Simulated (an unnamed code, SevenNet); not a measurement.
## Zinc-blende AlSb, elastic constant C11

Reference value: 87.7 GPa (measured, temperature not stated, no zero-point or thermal correction; as tabulated in Oses et al. (2018), arXiv:1811.08464).

```csv
level (code),value (GPa),cell (Å³/atom),difference (%)
SevenNet-0,69.1,30.23,-21
LDA (unnamed code),84.3,28.47,-3.9
PBE (unnamed code),76.6,30.15,-12.7
PBEsol (unnamed code),80.6,29.18,-8.1
PBE-D3(BJ) (unnamed code),81.2,29.06,-7.4
r²SCAN (unnamed code),86.1,29.46,-1.8
B3LYP (VWN-RPA form) (unnamed code),82.2,30.36,-6.3
HSE06 (unnamed code),87.2,29.35,-0.6
LC-ωPBE (unnamed code),105,28.18,+19.7
r²SCAN0 (unnamed code),93.1,28.98,+6.2
r²SCANh (unnamed code),89.0,29.27,+1.5
Hartree–Fock (unnamed code),101,30.44,+15.2
```

The reference's temperature isn't stated, so close values are not ranked against it.

The measured value isn't corrected to a static lattice, so vibrations enter the comparison. A static lattice is as a rule stiffer than a warm one, by over a tenth in soft solids.  PBE-D3(BJ): the dispersion coefficients are held fixed in the derivatives. Each level is taken at its own relaxed cell. Cutoffs and k meshes differ between the levels. The unnamed code's density-functional and Hartree–Fock values are scalar-relativistic unless marked +SOC, with PAW data made under PBE.

Machine-learned potentials (SevenNet-0) are trained on DFT data: a solid inside that data is no test of them.

Differences are worked out from the printed values.

The unnamed code is a quantum-chemistry and plane-wave program.
